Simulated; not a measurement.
According to PBEsol in a plane-wave PAW code, Co$_{2}$Si in the orthorhombic phase (Pnma; Co on 4c, Co on 4c, Si on 4c) relaxes to a = 4.807 Å, b = 3.672 Å, c = 6.970 Å. Its formation energy from the elements is -52 kJ/mol of atoms, with no fitted shifts.

Electronic character: metallic (no gap). The magnetic state found is ferromagnetic. The net moment is 0.14 μB per atom.

The bulk modulus is 249 GPa.

Measured, for comparison: ΔH_f (eV/atom) -0.39 [room temperature; 298 K; as given in Amanda Wang, Ryan Kingsbury, Matthew McDermott et al., Scientific Reports (2021), doi:10.1038/s41598-021-94550-5] against -0.54. The calculation is for a static lattice.

The PBEsol relaxation kept the symmetry of its start. Spin order of the final state: ferromagnetic, the only order run, not a proven ground state. The references are the lowest solids computed at this level, not always the standard phases.

Potentials: the earlier of the program's two PAW sets. The files were generated under PBE; for other functionals the program regenerates the frozen cores, and for LDA and PBEsol the local potential too.
